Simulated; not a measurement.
**SiNH4 (quartet): correlated methods under varied settings at distance Si1–H5 along a hydrogen transfer = 1.783 Å**

What do other methods and options give for SiNH4 (quartet) at this geometry, and how long do they take?

Computed with an electronic-structure code, Gaussian basis. Level: the settings change from run to run.

9 further runs of the same task are left out: 1 for a mislabelled method, 8 that didn't finish.

**1. The system**

The geometry derives from fragments relaxed apart (PBE0/def2-TZVP) and kept rigid, so it is no stationary point. A hydrogen atom is moved between rigid fragments.

6 atoms, charge 0, spin multiplicity 4.

Atoms are counted from 1 here; the program's logs count them from 0.

Bond lengths: Si1–H2 1.485 Å, Si1–H3 1.485 Å, Si1–H4 1.485 Å, H5–N6 1.090 Å. Angles: H2–Si1–H3 109.5°, H2–Si1–H4 109.5°, H3–Si1–H4 109.5°.

**2. NEVPT4(SD)(3,4)/6-31G**

Contents of in.yaml:

```yaml
crystal:
  periodic: [false, false, false]
  atoms:
    - {symbol: Si, position_ang: [-0.878979, 0.000000, 0.000000]}
    - {symbol: H, position_ang: [-1.373851, 1.399708, 0.000000]}
    - {symbol: H, position_ang: [-1.373851, -0.699854, 1.212183]}
    - {symbol: H, position_ang: [-1.373851, -0.699854, -1.212183]}
    - {symbol: H, position_ang: [0.904021, 0.000000, 0.000000]}
    - {symbol: N, position_ang: [1.994021, 0.000000, 0.000000]}
basis:
  gaussian: {orbitals: 6-31G, point_charges: [{charge: 1.00, position_ang: [6.027, -0.322, 0.487]}]}
magnetization: {spin_polarized: false, initial_magnetization: 3}
correlation: {method: fic_nevpt4_sd, electrons: valence, active_space: {window: {electrons: 3, orbitals: 4}, states: [{multiplicity: 4, weights: [0.5, 1, 0.5, 0.5]}], root: 1}}
```

On the command line:

```sh
> dft run in.yaml --threads 1 --pin off --events-out ev --progress --plain --max-ram 2393MiB
```

What it wrote:

```text
Functional definition: HF
  name "HF"
  cite "Fock, Z. Phys. 61, 126 (1930) doi:10.1007/BF01340294"
  parent pbe
  exchange = exact_x
  correlation = 0
675 factors; integrals over basis functions are off by at most 6.0e-8 eV
mean field evaluation 1: about -9400.1990 eV, gradient 1.1e1 eV
mean field evaluation 2: about -9400.2491 eV, gradient 1.1e1 eV
mean field evaluation 4: about -9401.0993 eV, gradient 1.8e0 eV
mean field evaluation 8: about -9401.1477 eV, gradient 1.9e-1 eV
mean field -9401.14790837 eV, -345.4858133056 hartree, gradient 4.1e-6 eV, S^2 3.750000; 0 other end points of the search recorded, 0 dependent functions left out
reference -9401.14790837 eV, -345.4858133056 hartree; 14, 11 occupied and 16, 19 virtual orbitals, 675 factors
state -9400.23731264 eV, -345.4523495299 hartree
state -9393.96996468 eV, -345.2220287405 hartree
state -9388.16049857 eV, -345.0085347986 hartree
state -9388.07704800 eV, -345.0054680469 hartree
state -9400.23731264 eV, -345.4523495299 hartree; corrected -9405.25677290 eV, -345.6368112921 hartree
state -9393.96996468 eV, -345.2220287405 hartree; corrected -9398.54407321 eV, -345.3901241286 hartree
state -9388.16049857 eV, -345.0085347986 hartree; corrected -9392.99429381 eV, -345.1861734972 hartree
state -9388.07704800 eV, -345.0054680469 hartree; corrected -9393.18221271 eV, -345.1930793896 hartree
Total energy: -9398.54407321 eV, -345.3901241286 hartree
```

Run time: 1.4 s. Hardware: 1 thread of Arm Neoverse V2, shared host.

From the report: 4 determinants; active occupations (of the averaged states) 0.80, 0.80, 0.80, 0.60.

**3. CCSD(T) on ROHF/def2-mTZVP**

Contents of in.yaml:

```yaml
crystal:
  periodic: [false, false, false]
  atoms:
    - {symbol: Si, position_ang: [-0.878979, 0.000000, 0.000000]}
    - {symbol: H, position_ang: [-1.373851, 1.399708, 0.000000]}
    - {symbol: H, position_ang: [-1.373851, -0.699854, 1.212183]}
    - {symbol: H, position_ang: [-1.373851, -0.699854, -1.212183]}
    - {symbol: H, position_ang: [0.904021, 0.000000, 0.000000]}
    - {symbol: N, position_ang: [1.994021, 0.000000, 0.000000]}
basis:
  gaussian: {orbitals: def2-mTZVP, point_charges: [{charge: -1.00, position_ang: [4.870, 0.232, 0.391]}]}
magnetization: {spin_polarized: false, initial_magnetization: 3}
correlation: {method: ccsd_t, electrons: valence, diis_vectors: 2}
scf: {lower_state_search: off}
```

Same command.

What it wrote (excerpt; [...] marks lines left out):

```text
Functional definition: HF
  name "HF"
  cite "Fock, Z. Phys. 61, 126 (1930) doi:10.1007/BF01340294"
  parent pbe
[...]
482 factors; integrals over basis functions are off by at most 1.2e-3 eV
[...]
mean field -9402.96494354 eV, -345.5525881165 hartree, gradient 2.1e-6 eV, S^2 3.750000; 0 other end points of the search recorded, 0 dependent functions left out
6 core orbitals not correlated: weight in the atoms' cores, before any rotation towards them, 1.000 or more for the frozen orbitals, at most 0.000 for the correlated occupied ones
reference -9402.96494354 eV, -345.5525881165 hartree; 8, 5 occupied and 39, 42 virtual orbitals, 482 factors
second order -5.20747642 eV of doubles, -0.20455837 eV of singles
cycle   1  -6.16516964 eV  change   -7.5e-1 eV  update   6.8e-2
[...]
cycle  12  -6.50020974 eV  change   -1.4e-6 eV  update   1.3e-5
perturbative correction -0.15060279 eV, -0.0055345503 hartree
Total energy: -9409.61575607 eV, -345.7970009689 hartree
Checks for a lower state left out: stability, starts, cluster_reference, orbital_swaps, neighbouring_geometries, increment
```

Wall time 1.5 s (1 thread of Arm Neoverse V2, shared host).

From the report: correlation -6.6508 eV; T1 0.023; largest double amplitude 0.03.

**4. NEVPT2(5,4)/6-31G***

Changes to in.yaml since step 3:

```diff
@@ -10,5 +10,4 @@
 basis:
-  gaussian: {orbitals: def2-mTZVP, point_charges: [{charge: -1.00, position_ang: [4.870, 0.232, 0.391]}]}
+  gaussian: {orbitals: "6-31G*", point_charges: [{charge: -1.00, position_ang: [6.808, 0.400, 0.794]}]}
 magnetization: {spin_polarized: false, initial_magnetization: 3}
-correlation: {method: ccsd_t, electrons: valence, diis_vectors: 2}
-scf: {lower_state_search: off}
+correlation: {method: sc_nevpt2, electrons: outside_noble_gas, active_space: {window: {electrons: 5, orbitals: 4}, states: [{multiplicity: 4, weights: [1, 1]}]}}
```

The command is unchanged.

What it wrote (excerpt; [...] marks lines left out):

```text
Functional definition: HF
  name "HF"
  cite "Fock, Z. Phys. 61, 126 (1930) doi:10.1007/BF01340294"
  parent pbe
[...]
762 factors; integrals over basis functions are off by at most 1.6e-7 eV
[...]
mean field -9402.10845422 eV, -345.5211127146 hartree, gradient 1.5e-6 eV, S^2 3.750000; 0 other end points of the search recorded, 0 dependent functions left out
reference -9402.10845422 eV, -345.5211127146 hartree; 14, 11 occupied and 28, 31 virtual orbitals, 762 factors
state -9401.98480673 eV, -345.5165687533 hartree
state -9397.54036401 eV, -345.3532384957 hartree
state -9401.98480673 eV, -345.5165687533 hartree; corrected -9407.10990516 eV, -345.7049126465 hartree
state -9397.54036401 eV, -345.3532384957 hartree; corrected -9402.49522380 eV, -345.5353262344 hartree
state -9401.75510403 eV, -345.5081273345 hartree
state -9394.99644134 eV, -345.2597510620 hartree
state -9401.75510403 eV, -345.5081273345 hartree; corrected -9407.14518096 eV, -345.7062090082 hartree
state -9394.99644134 eV, -345.2597510620 hartree; corrected -9400.76699494 eV, -345.4718149953 hartree
state -9401.98480673 eV, -345.5165687533 hartree; corrected -9407.10990516 eV, -345.7049126465 hartree
state -9397.54036401 eV, -345.3532384957 hartree; corrected -9402.49522380 eV, -345.5353262344 hartree
[...]
Total energy: -9404.80256448 eV, -345.6201194405 hartree
```

Run time: 1.8 s. Hardware: 1 thread of Arm Neoverse V2, shared host.

From the report: 4 determinants; active occupations (of the averaged states) 1.50, 1.50, 1.00, 1.00.

**5. BCCD on ROHF/def2-SVP**

Changes to in.yaml since step 4:

```diff
@@ -10,4 +10,4 @@
 basis:
-  gaussian: {orbitals: "6-31G*", point_charges: [{charge: -1.00, position_ang: [6.808, 0.400, 0.794]}]}
+  gaussian: {orbitals: def2-SVP}
 magnetization: {spin_polarized: false, initial_magnetization: 3}
-correlation: {method: sc_nevpt2, electrons: outside_noble_gas, active_space: {window: {electrons: 5, orbitals: 4}, states: [{multiplicity: 4, weights: [1, 1]}]}}
+correlation: {method: bccd, electrons: outside_noble_gas}
```

The command is unchanged.

What it wrote (excerpt; [...] marks lines left out):

```text
Functional definition: HF
  name "HF"
  cite "Fock, Z. Phys. 61, 126 (1930) doi:10.1007/BF01340294"
  parent pbe
[...]
517 factors; integrals over basis functions are off by at most 1.2e-3 eV
[...]
mean field -9399.03927808 eV, -345.4083225718 hartree, gradient 7.5e-6 eV, S^2 3.750000; 0 other end points of the search recorded, 0 dependent functions left out
6 core orbitals not correlated: weight in the atoms' cores, before any rotation towards them, 1.000 or more for the frozen orbitals, at most 0.000 for the correlated occupied ones
reference -9399.03927808 eV, -345.4083225718 hartree; 8, 5 occupied and 38, 41 virtual orbitals, 517 factors
second order -5.78541540 eV of doubles, -0.19310639 eV of singles
cycle   1  -6.88882677 eV  change   -9.0e-1 eV  update   6.6e-2
[...]
cycle  10  -7.16932437 eV  change    1.2e-5 eV  update   1.3e-5
Total energy: -9406.20860245 eV, -345.6717903828 hartree
```

Run time: 1.3 s. Hardware: 1 thread of Arm Neoverse V2, shared host.

From the report: correlation -7.1693 eV; largest double amplitude 0.03.

**6. MRCISD+Q(3,5)/6-31G**

Changes to in.yaml since step 5:

```diff
@@ -10,4 +10,5 @@
 basis:
-  gaussian: {orbitals: def2-SVP}
+  gaussian: {orbitals: 6-31G}
 magnetization: {spin_polarized: false, initial_magnetization: 3}
-correlation: {method: bccd, electrons: outside_noble_gas}
+correlation: {method: fic_mrcisd_q, electrons: outside_noble_gas, active_space: {window: {electrons: 3, orbitals: 5}}}
+scf: {lower_state_search: light}
```

The command is unchanged.

What it wrote (excerpt; [...] marks lines left out):

```text
Functional definition: HF
  name "HF"
  cite "Fock, Z. Phys. 61, 126 (1930) doi:10.1007/BF01340294"
  parent pbe
[...]
400 factors; integrals over basis functions are off by at most 2.5e-4 eV
[...]
mean field -9400.82993954 eV, -345.4741281666 hartree, gradient 2.3e-6 eV, S^2 3.750000; 0 other end points of the search recorded, 0 dependent functions left out
reference -9400.82993954 eV, -345.4741281666 hartree; 14, 11 occupied and 16, 19 virtual orbitals, 400 factors
state -9400.94195743 eV, -345.4782447483 hartree
contracted CI cycle   1: correlation 0.00000000 eV, 0.0000000000 hartree, residual 1.46e1 eV
contracted CI cycle   2: correlation -3.59505738 eV, -0.1321159218 hartree, residual 2.76e0 eV
contracted CI cycle   3: correlation -3.75011857 eV, -0.1378143157 hartree, residual 6.74e-1 eV
contracted CI cycle   4: correlation -3.75967476 eV, -0.1381654991 hartree, residual 1.76e-1 eV
contracted CI cycle   5: correlation -3.76041834 eV, -0.1381928250 hartree, residual 5.69e-2 eV
contracted CI cycle   6: correlation -3.76050769 eV, -0.1381961086 hartree, residual 2.12e-2 eV
contracted CI cycle   7: correlation -3.76051922 eV, -0.1381965323 hartree, residual 7.72e-3 eV
contracted CI cycle   8: correlation -3.76052092 eV, -0.1381965948 hartree, residual 2.59e-3 eV
contracted CI cycle   9: correlation -3.76052107 eV, -0.1381966002 hartree, residual 7.80e-4 eV
state -9400.94195743 eV, -345.4782447483 hartree; corrected -9405.01026914 eV, -345.6277524461 hartree
Total energy: -9405.01026914 eV, -345.6277524461 hartree
```

It took 0.99 s on 1 thread of Arm Neoverse V2, shared host.

From the report: 6 determinants; active occupations 1.00, 1.00, 1.00, 0.00, 0.00.

**7. All runs side by side**

```
                                                                      level         correlated  functions  energy (eV)    time
NEVPT4(SD)(3,4)/6-31G (excited root 1 of an average, beside a point charge)            valence         30   -9398.5441   1.4 s
                         CCSD(T) on ROHF/def2-mTZVP (beside a point charge)            valence         53   -9409.6158   1.5 s
         NEVPT2(5,4)/6-31G* (mean of several states, beside a point charge)  outside noble gas         42   -9404.8026   1.8 s
                                                      BCCD on ROHF/def2-SVP  outside noble gas         52   -9406.2086   1.3 s
                                                        MRCISD+Q(3,5)/6-31G  outside noble gas         30   -9405.0103  0.99 s
```

**8. What came out**

| quantity | value |
| --- | --- |
| runs | 5 |
| quickest | MRCISD+Q(3,5)/6-31G, 0.99 s |
| slowest | NEVPT2(5,4)/6-31G* (mean of several states, beside a point charge), 1.8 s |

**Reading.** Total energies in different bases, with other cores or another treatment of relativity can't be set against each other. The times lie within a factor of two.
